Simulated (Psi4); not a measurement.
**C4H8 (isobutene) at SVWN5/6-31G(d) (spherical functions)**

Aim: the vertical singlet–triplet gap of C4H8 (isobutene) at SVWN5/6-31G* (spherical functions), from 2 runs. 

Program for the calculation: Psi4 1.11.

1 further run of the same task is left out (set aside as unsound or not needed).

**Measured values to compare with.**

NIST CCCBDB quotes, for the gas: dipole moment 0.5 D.

How close the calculation comes is told below.

### Step 1. The structure to begin with

C4H8: 12 atoms, total charge 0, spin state singlet. As SMILES, `C=C(C)C`. The shape is that of a PBE0-D4/def2-TZVP optimisation.

Bond lengths: C1–C2 1.329 Å, C2–C3 1.496 Å, C2–C4 1.496 Å, C1–H5 1.085 Å, C1–H6 1.085 Å, C3–H7 1.095 Å, C3–H8 1.091 Å, C3–H9 1.095 Å, C4–H10 1.095 Å, C4–H11 1.091 Å, C4–H12 1.095 Å. Some angles: C1–C2–C3 122.2°, C1–C2–C4 122.2°, C3–C2–C4 115.7°, C2–C1–H5 121.4°, C2–C1–H6 121.4°, C2–C3–H7 110.8°, C2–C3–H8 111.8°, C2–C3–H9 110.8°, C2–C4–H10 110.8°, C2–C4–H11 111.8°.

### Step 2. Energy and forces at SVWN5/6-31G(d) (spherical functions)

Input file c4h8.inp:

```
memory 1600 MB

molecule {
  0 1
  C     -0.574120     1.411480    -0.250890
  C     -0.080110     0.196690    -0.034980
  C      0.052960    -0.375770     1.340390
  C      0.379100    -0.686080    -1.151630
  H     -0.665480     1.815140    -1.253360
  H     -0.904100     2.041770     0.567700
  H     -0.516670    -1.306910     1.430310
  H     -0.299190     0.318290     2.104310
  H      1.096630    -0.627710     1.556930
  H     -0.178340    -1.628870    -1.155760
  H      0.254300    -0.208180    -2.123920
  H      1.435040    -0.949860    -1.029100
  units angstrom
  symmetry c1
}

set globals {
  basis                6-31G*
  reference            rks
  puream               true
  e_convergence        1e-09
  d_convergence        1e-08
  scf_type             pk
  dft_radial_points    99
  dft_spherical_points 590
}

gradient('scf', dft_functional={"name": "SVWN5", "x_functionals": {"LDA_X": {}}, "c_functionals": {"LDA_C_VWN": {}}})
```

Launch:

```console
psi4 -i c4h8.inp -o c4h8.out -n 1
```

c4h8.out:

```text
[...]
  Running in c1 symmetry.
[...]
  Nuclear repulsion =  120.176034512544092
[...]
  Multiplicity = 1
[...]
  Nalpha       = 16
  Nbeta        = 16
[...]
    Number of basis functions: 72
[...]
   @RKS iter   1:  -155.14623198868722    2.51685e-02   1.38867e-02 ADIIS/DIIS
[...]
   @RKS iter  11:  -155.70432787559986   -3.52429e-12   6.07560e-09 DIIS
[...]
    Orbital Energies [Eh]
    ---------------------
    Doubly Occupied:
       1A     -9.780633     2A     -9.760079     3A     -9.760041
       4A     -9.749603     5A     -0.723787     6A     -0.618223
       7A     -0.602959     8A     -0.460997     9A     -0.401402
      10A     -0.392456    11A     -0.383623    12A     -0.336551
      13A     -0.319258    14A     -0.314312    15A     -0.292221
      16A     -0.209559
[...]
  @RKS Final Energy:  -155.70432787559986
   => Energetics <=
    Nuclear Repulsion Energy =            120.1760345125440921
    One-Electron Energy =                -447.7052879089305293
    Two-Electron Energy =                 194.9694795063551851
    DFT Exchange-Correlation Energy =     -23.1445539855686135
    Empirical Dispersion Energy =           0.0000000000000000
    VV10 Nonlocal Energy =                  0.0000000000000000
    Total Energy =                       -155.7043278755998585
[...]
 Multipole Moments:
 ------------------------------------------------------------------------------------
     Multipole            Electronic (a.u.)      Nuclear  (a.u.)        Total (a.u.)
 ------------------------------------------------------------------------------------
 L = 1.  Multiply by 2.5417464519 to convert [e a0] to [Debye]
 Dipole X            :         -0.4469279            0.5349890            0.0880611
 Dipole Y            :          1.0986758           -1.3155160           -0.2168402
 Dipole Z            :         -0.1953117            0.2338354            0.0385238
 Magnitude           :                                                    0.2371888
[...]
  -Total Gradient:
     Atom            X                  Y                   Z
    ------   -----------------  -----------------  -----------------
       1        0.000339686550    -0.000710906865     0.000132118298
       2       -0.004442931487     0.010824903341    -0.001929093048
       3        0.001041429050    -0.004565405523     0.011336682196
       4        0.003731368292    -0.007129883280    -0.009254392300
       5        0.000796431690    -0.003498642942     0.008492133950
       6        0.002802773083    -0.005418346799    -0.006908653047
       7        0.004091496736     0.007420050923    -0.001088502576
       8        0.002840017707    -0.005570342959    -0.006313386984
       9       -0.007951530845     0.002343837452    -0.002028810564
      10        0.003912225390     0.007581323117     0.000266808295
      11        0.000969201640    -0.003790786362     0.007974625393
      12       -0.008130299565     0.002514524006    -0.000679589040
[...]
```

Run time: 11 s. Hardware: 1 thread of Intel Xeon 6975P-C (Granite Rapids), shared host; peak memory 0.62 GiB.

### Step 3. The triplet: the energy at USVWN5/6-31G(d) (spherical functions)

Input file run.py:

```python
import psi4

psi4.set_memory('1600 MB')
psi4.set_num_threads(1)
psi4.set_output_file('run.log', False)

mol = psi4.geometry("""
0 3
C     -0.574120     1.411480    -0.250890
C     -0.080110     0.196690    -0.034980
C      0.052960    -0.375770     1.340390
C      0.379100    -0.686080    -1.151630
H     -0.665480     1.815140    -1.253360
H     -0.904100     2.041770     0.567700
H     -0.516670    -1.306910     1.430310
H     -0.299190     0.318290     2.104310
H      1.096630    -0.627710     1.556930
H     -0.178340    -1.628870    -1.155760
H      0.254300    -0.208180    -2.123920
H      1.435040    -0.949860    -1.029100
units angstrom
symmetry c1
""")

psi4.set_options({
    'basis': '6-31G*',
    'reference': 'uks',
    'puream': True,
    'e_convergence': 1e-09,
    'd_convergence': 1e-08,
    'scf_type': 'pk',
    'dft_radial_points': 99,
    'dft_spherical_points': 590,
    'maxiter': 100,
})

E, wfn = psi4.energy("scf", dft_functional={"name": "SVWN5", "x_functionals": {"LDA_X": {}}, "c_functionals": {"LDA_C_VWN": {}}}, return_wfn=True)
psi4.oeprop(wfn, "WIBERG_LOWDIN_INDICES", "MAYER_INDICES", "QUADRUPOLE", title="SCF")
print(f'scf energy: {E:.10f} Eh')
```

Launch:

```console
python run.py
```

run.log:

```text
[...]
  Running in c1 symmetry.
[...]
  Nuclear repulsion =  120.176034512544092
[...]
  Multiplicity = 3
[...]
  Nalpha       = 17
  Nbeta        = 15
[...]
    Number of basis functions: 72
[...]
   @UKS iter   1:  -154.97159466303947    1.99806e-01   1.37702e-02 ADIIS/DIIS
[...]
   @UKS iter  12:  -155.52750435247000   -4.00746e-12   7.72580e-09 DIIS
[...]
   @S^2 Observed:                2.003852398E+00
[...]
    Orbital Energies [Eh]
    ---------------------
    Alpha Occupied:
       1A     -9.768268     2A     -9.766077     3A     -9.759465
       4A     -9.759427     5A     -0.739799     6A     -0.620523
       7A     -0.618839     8A     -0.470191     9A     -0.412470
      10A     -0.396755    11A     -0.390125    12A     -0.337717
      13A     -0.323306    14A     -0.323020    15A     -0.294527
      16A     -0.249194    17A     -0.036096
    Alpha Virtual:
      18A      0.064842    19A      0.104497    20A      0.112283
      21A      0.128229    22A      0.139096    23A      0.140753
      24A      0.152862    25A      0.184595    26A      0.188241
[...]
  @UKS Final Energy:  -155.52750435247000
   => Energetics <=
    Nuclear Repulsion Energy =            120.1760345125440921
    One-Electron Energy =                -447.4644299985698694
    Two-Electron Energy =                 194.9453943201519905
    DFT Exchange-Correlation Energy =     -23.1845031865962241
    Empirical Dispersion Energy =           0.0000000000000000
    VV10 Nonlocal Energy =                  0.0000000000000000
    Total Energy =                       -155.5275043524700038
[...]
 Multipole Moments:
 ------------------------------------------------------------------------------------
     Multipole            Electronic (a.u.)      Nuclear  (a.u.)        Total (a.u.)
 ------------------------------------------------------------------------------------
 L = 1.  Multiply by 2.5417464519 to convert [e a0] to [Debye]
 Dipole X            :         -0.4848211            0.5349890            0.0501679
 Dipole Y            :          1.1917344           -1.3155160           -0.1237816
 Dipole Z            :         -0.2118565            0.2338354            0.0219789
 Magnitude           :                                                    0.1353580
 L = 2.  Multiply by 1.3450342976 to convert [e a0^2] to [Debye ang]
 Quadrupole XX       :        -48.3930487           27.9771340          -20.4159147
 Quadrupole XY       :         38.4138861          -38.6952884           -0.2814023
[...]
```

On the terminal:

```text
scf energy: -155.5275043525 Eh
```

Wall time 14 s (1 thread of Intel Xeon 6975P-C (Granite Rapids), shared host); peak memory 0.62 GiB.

### Step 4. Results

At SVWN5/6-31G* (spherical functions):

```
                                        quantity          value
                           singlet: total energy  -155.70433 Eh
                          singlet: dipole moment         0.60 D
                            singlet: HOMO energy       -5.70 eV
                            singlet: LUMO energy       -0.10 eV
                          singlet: HOMO–LUMO gap        5.60 eV
               singlet: largest force on an atom     0.631 eV/Å
                           triplet: total energy  -155.52750 Eh
                          triplet: dipole moment         0.34 D
     triplet: HOMO energy (highest over α and β)       -0.98 eV
                                   triplet: ⟨S²⟩          2.004
vertical energy of the triplet above the singlet       4.812 eV
```

At this shape the triplet lies 4.81 eV (464 kJ/mol) above the singlet. The largest force (singlet) is 0.63 eV/Å: the shape isn't a stationary point for this species at this level. At SVWN5/6-31G*: The measured dipole moment is 0.50 D (NIST CCCBDB); the computed value is 0.10 D (21 %) too high.
